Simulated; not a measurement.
# Chalcopyrite ZnSiP2

These are LDA (plane waves, PAW) values and carry that method's errors.

Settings: plane-wave cutoff 500 eV, 8×8×8 k mesh, gaussian smearing 0.02 eV, scalar-relativistic PAW data made under PBE.

Cell (relaxed at this level):

```
ZnP2Si
1.0
   -2.65240     2.65240     5.19017
    2.65240    -2.65240     5.19017
    2.65240     2.65240    -5.19017
Zn Si P
2 2 4
Direct
  0.00000   0.00000   0.00000
  0.75000   0.25000   0.50000
  0.50000   0.50000   0.00000
  0.25000   0.75000   0.50000
  0.87500   0.86209   0.48709
  0.13791   0.62500   0.01291
  0.37500   0.38791   0.51291
  0.61209   0.12500   0.98709
```

```json
{
  "band_gap": "1.12 eV (on the SCF k mesh)"
}
```

Measured, for comparison: band gap 2.1 eV (temperature not stated, not corrected to a static lattice, single crystal, optical, our sources range from 2.07 to 2.30; as tabulated in Martinez et al. (2015), arXiv:1506.05371). Computed (rounded) less measured: band gap -0.98 eV (-0.95 eV to -1.18 eV over the range).

The result took around 2.3 core-minutes (rough).
